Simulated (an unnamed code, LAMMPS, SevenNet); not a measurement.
# fcc Pt, vacancy formation energy

Reference value: 1.35 ± 0.09 eV (measured, no zero-point or thermal correction, monovacancy, our sources range from 1.35 to 1.60; as tabulated in Mehl and Papaconstantopoulos (1996), arXiv:mtrl-th/9602003).

Question: What do Lennard-Jones jacobson2022, Morse jacobson2022, SevenNet-0, SevenNet-l3i5, PBE, r²SCAN give, and how far is each from the reference?

Answer: 
```
level (code)                         value (eV)  difference (eV)
-----------------------------------  ----------  ---------------
Lennard-Jones jacobson2022 (LAMMPS)        5.76            +4.41
Morse jacobson2022 (LAMMPS)                5.65            +4.30
SevenNet-0                                 0.75            -0.60
SevenNet-l3i5                              0.68            -0.67
PBE (unnamed code)                               0.65            -0.70
r²SCAN (unnamed code)                            0.56            -0.79
```

The levels aren't ranked against this reference (sources at odds).

Density-functional levels without +SOC have no spin–orbit coupling. Sites in the supercell: Lennard-Jones jacobson2022 256, Morse jacobson2022 256, SevenNet-0 108, SevenNet-l3i5 108, PBE 256, r²SCAN 256. Each level is taken at its own relaxed cell. The unnamed code's density-functional and Hartree–Fock values are scalar-relativistic unless marked +SOC, with PAW data made under PBE.

Empirical potentials (Lennard-Jones jacobson2022, Morse jacobson2022) are fitted to chosen data: where that held the value shown, agreement is built in, and what lay outside the fit can be far off. Machine-learned potentials (SevenNet-0, SevenNet-l3i5) are trained on DFT data: a solid inside that data is no test of them.

Differences are worked out from the printed values.

The unnamed code is a first-principles code.
